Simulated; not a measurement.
# CH₃B (triplet): one geometry, many settings at a displaced geometry (v1)

What do other methods and options give for CH₃B (triplet) at this geometry, and how long do they take?

The runs use an electronic-structure code, Gaussian basis; the settings change from run to run.

20 further runs of the same task are left out: 7 that didn't finish, 13 set aside as unsound or not needed.

**1. The system**

The geometry is a PBE0/def2-TZVP stationary point (not a proven minimum) with its atoms shifted at random (size 0.040 Å).

5 atoms, charge 0, spin multiplicity 3.

Atoms are counted from 1 here; the program's logs count them from 0.

Bond lengths: B1–C2 1.509 Å, B1–H3 1.222 Å, B1–H4 1.200 Å, C2–H5 1.149 Å. Angles: C2–B1–H3 117.2°, C2–B1–H4 118.8°, H3–B1–H4 124.0°, B1–C2–H5 145.0°.

Geometry (Å):

```
B     0.00454    0.05708    0.75094
C     0.00371   -0.11091   -0.74898
H     0.05167    1.19879    1.18479
H    -0.05110   -0.92161    1.44234
H    -0.09349    0.43216   -1.75663
```

**2. CISDT/STO-3G**

File in.yaml:

```yaml
crystal:
  periodic: [false, false, false]
  atoms:
    - {symbol: B, position_ang: [0.004542, 0.057079, 0.750940]}
    - {symbol: C, position_ang: [0.003709, -0.110905, -0.748984]}
    - {symbol: H, position_ang: [0.051673, 1.198788, 1.184786]}
    - {symbol: H, position_ang: [-0.051104, -0.921612, 1.442345]}
    - {symbol: H, position_ang: [-0.093488, 0.432162, -1.756632]}
basis:
  gaussian: {orbitals: STO-3G}
magnetization: {spin_polarized: false, initial_magnetization: 2}
correlation: {active_space: {ras: {orbitals: [4, 2, 5], electrons: 10, max_holes: 3, max_particles: 3}, fixed_orbitals: true}}
scf: {lower_state_search: off}
output: {forces: true}
```

Command:

```sh
$ dft run in.yaml --threads 1 --pin off --events-out ev --progress --plain --max-ram 2393MiB
```

What it wrote:

```text
Functional definition: HF
  name "HF"
  cite "Fock, Z. Phys. 61, 126 (1930) doi:10.1007/BF01340294"
  parent pbe
  exchange = exact_x
  correlation = 0
these checks for a lower state are left out or cut short: starts, cluster_reference, orbital_swaps, neighbouring_geometries, increment
168 factors; integrals over basis functions are off by at most 6.5e-5 eV
mean field evaluation 1: about -1723.6242 eV, gradient 1.2e1 eV
mean field evaluation 2: about -1723.6443 eV, gradient 1.2e1 eV
mean field evaluation 4: about -1724.8287 eV, gradient 1.1e0 eV
mean field evaluation 8: about -1724.8420 eV, gradient 1.6e-2 eV
mean field -1724.84204725 eV, -63.3867760964 hartree, gradient 1.5e-6 eV, S^2 2.000000; 0 other end points of the search recorded, 0 dependent functions left out
reference -1724.84204725 eV, -63.3867760964 hartree; 8, 6 occupied and 5, 7 virtual orbitals, 168 factors
state -1727.31313211 eV, -63.4775867900 hartree
the calculation of the forces begins
Total energy: -1727.31313211 eV, -63.4775867900 hartree
Atom 0 at     0.004542     0.057079     0.750940 Å, force     0.017094     0.999774     0.350931 eV/Å
Atom 1 at     0.003709    -0.110905    -0.748984 Å, force    -0.250607    -0.106523    -1.730630 eV/Å
Atom 2 at     0.051673     1.198788     1.184786 Å, force    -0.073022    -1.107927     0.024968 eV/Å
Atom 3 at    -0.051104    -0.921612     1.442345 Å, force     0.090763     0.566278    -0.092298 eV/Å
Atom 4 at    -0.093488     0.432162    -1.756632 Å, force     0.215773    -0.351603     1.447029 eV/Å
Dipole moment:    -0.002706     0.027791    -0.173646 e Å
Checks for a lower state left out: starts, cluster_reference, orbital_swaps, neighbouring_geometries, increment
```

Wall time 0.39 s (1 thread of Arm Neoverse V1, shared host).

From the report: 25,981 determinants.

**3. HF/cc-pVDZ**

File in.yaml:

```yaml
crystal:
  periodic: [false, false, false]
  atoms:
    - {symbol: B, position_ang: [0.004542, 0.057079, 0.750940]}
    - {symbol: C, position_ang: [0.003709, -0.110905, -0.748984]}
    - {symbol: H, position_ang: [0.051673, 1.198788, 1.184786]}
    - {symbol: H, position_ang: [-0.051104, -0.921612, 1.442345]}
    - {symbol: H, position_ang: [-0.093488, 0.432162, -1.756632]}
basis:
  gaussian: {orbitals: cc-pVDZ}
magnetization: {spin_polarized: true, initial_magnetization: 2}
hamiltonian: {xc: hf, pseudopotentials: {relativity: scalar}}
scf: {lower_state_search: off}
output: {forces: true, orbitals: {seedname: orbitals}}
```

The command is unchanged.

What it wrote, cut to the lines that bear on the results:

```text
Functional definition: HF
  name "HF"
  cite "Fock, Z. Phys. 61, 126 (1930) doi:10.1007/BF01340294"
  parent pbe
[...]
394 factors; integrals over basis functions are off by at most 8.8e-4 eV
[...]
mean field -1747.36500512 eV, -64.2144795318 hartree, gradient 2.2e-6 eV, S^2 2.017321; 0 other end points of the search recorded, 0 dependent functions left out
[...]
reference -1747.36500512 eV, -64.2144795318 hartree; 8, 6 occupied and 35, 37 virtual orbitals, 394 factors
Total energy: -1747.36500512 eV, -64.2144795318 hartree
Relativity: scalar
Atom 0 at     0.004542     0.057079     0.750940 Å, force     0.026069     0.643111     0.279059 eV/Å
Atom 1 at     0.003709    -0.110905    -0.748984 Å, force    -0.323625     0.608150    -2.540696 eV/Å
Atom 2 at     0.051673     1.198788     1.184786 Å, force    -0.043541    -0.543242     0.127212 eV/Å
Atom 3 at    -0.051104    -0.921612     1.442345 Å, force     0.060659     0.169333     0.150235 eV/Å
Atom 4 at    -0.093488     0.432162    -1.756632 Å, force     0.280439    -0.877352     1.984191 eV/Å
Dipole moment:    -0.010137     0.070666    -0.142321 e Å
Checks for a lower state left out: stability, starts, cluster_reference, orbital_swaps, neighbouring_geometries, increment
```

It took 0.27 s on 1 thread of Arm Neoverse V1, shared host.

From the report: ⟨S²⟩ of the determinant 2.017 (pure triplet: 2.00).

**4. BCCD(T) on ROHF/cc-pVDZ**

in.yaml, as its differences from that of step 3:

```diff
@@ -10,5 +10,4 @@
   gaussian: {orbitals: cc-pVDZ}
-magnetization: {spin_polarized: true, initial_magnetization: 2}
-hamiltonian: {xc: hf, pseudopotentials: {relativity: scalar}}
-scf: {lower_state_search: off}
-output: {forces: true, orbitals: {seedname: orbitals}}
+magnetization: {spin_polarized: false, initial_magnetization: 2}
+correlation: {method: bccd_t, electrons: outside_noble_gas}
+scf: {lower_state_search: full}
```

Same command.

What it wrote, cut to the lines that bear on the results:

```text
Functional definition: HF
  name "HF"
  cite "Fock, Z. Phys. 61, 126 (1930) doi:10.1007/BF01340294"
  parent pbe
[...]
394 factors; integrals over basis functions are off by at most 8.8e-4 eV
[...]
mean field -1746.65004718 eV, -64.1882053119 hartree, gradient 1.9e-6 eV, S^2 2.000000; 6 other end points of the search recorded, 0 dependent functions left out
2 core orbitals not correlated: weight in the atoms' cores, before any rotation towards them, 1.000 or more for the frozen orbitals, at most 0.000 for the correlated occupied ones
reference -1746.65004718 eV, -64.1882053119 hartree; 6, 4 occupied and 35, 37 virtual orbitals, 394 factors
second order -4.66302223 eV of doubles, -0.08462169 eV of singles
cycle   1  -5.48769395 eV  change   -7.4e-1 eV  update   5.9e-2
[...]
cycle  11  -5.72261641 eV  change   -1.9e-6 eV  update   9.3e-6
perturbative correction -0.13316268 eV, -0.0048936381 hartree
Total energy: -1752.50582626 eV, -64.4034012240 hartree
```

It took 1.4 s on 1 thread of Arm Neoverse V1, shared host.

From the report: correlation -5.8558 eV; largest double amplitude 0.03.

**5. CISDTQ/STO-3G**

in.yaml, as its differences from that of step 4:

```diff
@@ -9,5 +9,6 @@
 basis:
-  gaussian: {orbitals: cc-pVDZ}
+  gaussian: {orbitals: STO-3G}
 magnetization: {spin_polarized: false, initial_magnetization: 2}
-correlation: {method: bccd_t, electrons: outside_noble_gas}
-scf: {lower_state_search: full}
+hamiltonian: {pseudopotentials: {relativity: scalar}}
+correlation: {active_space: {ras: {orbitals: [4, 2, 5], electrons: 10, max_holes: 4, max_particles: 4}, fixed_orbitals: true}}
+output: {forces: true}
```

The command is unchanged.

What it wrote, cut to the lines that bear on the results:

```text
Functional definition: HF
  name "HF"
  cite "Fock, Z. Phys. 61, 126 (1930) doi:10.1007/BF01340294"
  parent pbe
[...]
168 factors; integrals over basis functions are off by at most 6.5e-5 eV
[...]
mean field -1725.27227491 eV, -63.4025866716 hartree, gradient 1.5e-6 eV, S^2 2.000000; 0 other end points of the search recorded, 0 dependent functions left out
reference -1725.27227491 eV, -63.4025866716 hartree; 8, 6 occupied and 5, 7 virtual orbitals, 168 factors
state -1727.81507659 eV, -63.4960329094 hartree
[...]
Total energy: -1727.81507659 eV, -63.4960329094 hartree
Relativity: scalar
Atom 0 at     0.004542     0.057079     0.750940 Å, force     0.020395     0.993671     0.335681 eV/Å
Atom 1 at     0.003709    -0.110905    -0.748984 Å, force    -0.246073    -0.158531    -1.682936 eV/Å
Atom 2 at     0.051673     1.198788     1.184786 Å, force    -0.071218    -1.036839     0.046074 eV/Å
Atom 3 at    -0.051104    -0.921612     1.442345 Å, force     0.087499     0.505741    -0.056642 eV/Å
Atom 4 at    -0.093488     0.432162    -1.756632 Å, force     0.209397    -0.304042     1.357823 eV/Å
Dipole moment:    -0.002747     0.027678    -0.177057 e Å
```

Run time: 0.69 s. Hardware: 1 thread of Arm Neoverse V1, shared host.

From the report: 83,661 determinants.

**6. MRCISD+Q(relaxed)(2,5)/6-31G**

File in.yaml:

```yaml
crystal:
  periodic: [false, false, false]
  atoms:
    - {symbol: B, position_ang: [0.004542, 0.057079, 0.750940]}
    - {symbol: C, position_ang: [0.003709, -0.110905, -0.748984]}
    - {symbol: H, position_ang: [0.051673, 1.198788, 1.184786]}
    - {symbol: H, position_ang: [-0.051104, -0.921612, 1.442345]}
    - {symbol: H, position_ang: [-0.093488, 0.432162, -1.756632]}
basis:
  gaussian: {orbitals: 6-31G}
magnetization: {spin_polarized: false, initial_magnetization: 2}
correlation: {method: fic_mrcisd_q_relaxed, electrons: outside_noble_gas, active_space: {window: {electrons: 2, orbitals: 5}}}
```

The command is unchanged.

What it wrote, cut to the lines that bear on the results:

```text
Functional definition: HF
  name "HF"
  cite "Fock, Z. Phys. 61, 126 (1930) doi:10.1007/BF01340294"
  parent pbe
[...]
349 factors; integrals over basis functions are off by at most 2.7e-4 eV
[...]
mean field -1745.92147557 eV, -64.1614307990 hartree, gradient 2.1e-6 eV, S^2 2.000000; 0 other end points of the search recorded, 0 dependent functions left out
reference -1745.92147557 eV, -64.1614307990 hartree; 8, 6 occupied and 16, 18 virtual orbitals, 349 factors
state -1746.03268030 eV, -64.1655174974 hartree
contracted CI cycle   1: correlation -0.00000000 eV, -0.0000000000 hartree, residual 1.37e1 eV
contracted CI cycle   2: correlation -3.16284861 eV, -0.1162325424 hartree, residual 2.60e0 eV
contracted CI cycle   3: correlation -3.30804973 eV, -0.1215685854 hartree, residual 8.03e-1 eV
contracted CI cycle   4: correlation -3.32336666 eV, -0.1221314722 hartree, residual 2.64e-1 eV
contracted CI cycle   5: correlation -3.32537548 eV, -0.1222052948 hartree, residual 1.12e-1 eV
contracted CI cycle   6: correlation -3.32576326 eV, -0.1222195454 hartree, residual 4.94e-2 eV
contracted CI cycle   7: correlation -3.32582547 eV, -0.1222218317 hartree, residual 1.74e-2 eV
contracted CI cycle   8: correlation -3.32583374 eV, -0.1222221356 hartree, residual 5.88e-3 eV
contracted CI cycle   9: correlation -3.32583458 eV, -0.1222221664 hartree, residual 1.96e-3 eV
contracted CI cycle  10: correlation -3.32583468 eV, -0.1222221701 hartree, residual 7.65e-4 eV
state -1746.03268030 eV, -64.1655174974 hartree; corrected -1749.59333963 eV, -64.2963693143 hartree
WARN: 1 active orbitals are nearly empty or full. The corrections depend on them more than the energy does, and are more stable in an active space without them
Total energy: -1749.59333963 eV, -64.2963693143 hartree
```

Run time: 0.73 s. Hardware: 1 thread of Arm Neoverse V1, shared host.

From the report: 25 determinants; active occupations 1.00, 1.00, 0.00, 0.00, 0.00. The report marks this result as in doubt.

**7. BCCD on ROHF/cc-pVDZ**

in.yaml, as its differences from that of step 6:

```diff
@@ -9,4 +9,6 @@
 basis:
-  gaussian: {orbitals: 6-31G}
+  gaussian: {orbitals: cc-pVDZ}
 magnetization: {spin_polarized: false, initial_magnetization: 2}
-correlation: {method: fic_mrcisd_q_relaxed, electrons: outside_noble_gas, active_space: {window: {electrons: 2, orbitals: 5}}}
+correlation: {method: bccd, electrons: outside_noble_gas}
+accuracy: high
+scf: {lower_state_search: light}
```

The command is unchanged.

What it wrote, cut to the lines that bear on the results:

```text
Functional definition: HF
  name "HF"
  cite "Fock, Z. Phys. 61, 126 (1930) doi:10.1007/BF01340294"
  parent pbe
[...]
941 factors; integrals over basis functions are off by at most 3.2e-9 eV
[...]
mean field -1746.65006031 eV, -64.1882057944 hartree, gradient 1.3e-8 eV, S^2 2.000000; 0 other end points of the search recorded, 0 dependent functions left out
2 core orbitals not correlated: weight in the atoms' cores, before any rotation towards them, 1.000 or more for the frozen orbitals, at most 0.000 for the correlated occupied ones
reference -1746.65006031 eV, -64.1882057944 hartree; 6, 4 occupied and 35, 37 virtual orbitals, 941 factors
second order -4.66303625 eV of doubles, -0.08462158 eV of singles
cycle   1  -5.48768086 eV  change   -7.4e-1 eV  update   5.9e-2
[...]
cycle  25  -5.72259916 eV  change  -4.1e-11 eV  update  4.7e-10
Total energy: -1752.37265947 eV, -64.3985074345 hartree
```

Wall time 3.2 s (1 thread of Arm Neoverse V1, shared host).

From the report: correlation -5.7226 eV; largest double amplitude 0.03.

**8. The runs in one table**

Where basis and cores are those of an earlier UCCSDT(Q)/cc-pVDZ run (-1752.5370 eV), and the state is the same kind, the miss against it is given. † marks a result that the program doubts.

```tsv
level	correlated	functions	energy (eV)	from UCCSDT(Q) (meV)	time
CISDT/STO-3G	valence	13	-1727.3131		0.39 s
HF/cc-pVDZ (relativity set)		43	-1747.3650		0.27 s
BCCD(T) on ROHF/cc-pVDZ	outside noble gas	43	-1752.5058	31.1	1.4 s
CISDTQ/STO-3G (relativity set)	outside noble gas	13	-1727.8151		0.69 s
MRCISD+Q(relaxed)(2,5)/6-31G †	outside noble gas	24	-1749.5933		0.73 s
BCCD on ROHF/cc-pVDZ	outside noble gas	43	-1752.3727	164.3	3.2 s
```

**9. Outcome**

```
quantity                                value
    runs                                    6
quickest  HF/cc-pVDZ (relativity set), 0.27 s
 slowest          BCCD on ROHF/cc-pVDZ, 3.2 s
```

In words: Total energies in different bases, with other cores or another treatment of relativity can't be set against each other. BCCD on ROHF/cc-pVDZ took 12 times as long as HF/cc-pVDZ (relativity set); the jobs differ in more than the method. Among the correlated runs with a miss given, it spans +31 to +164 meV.
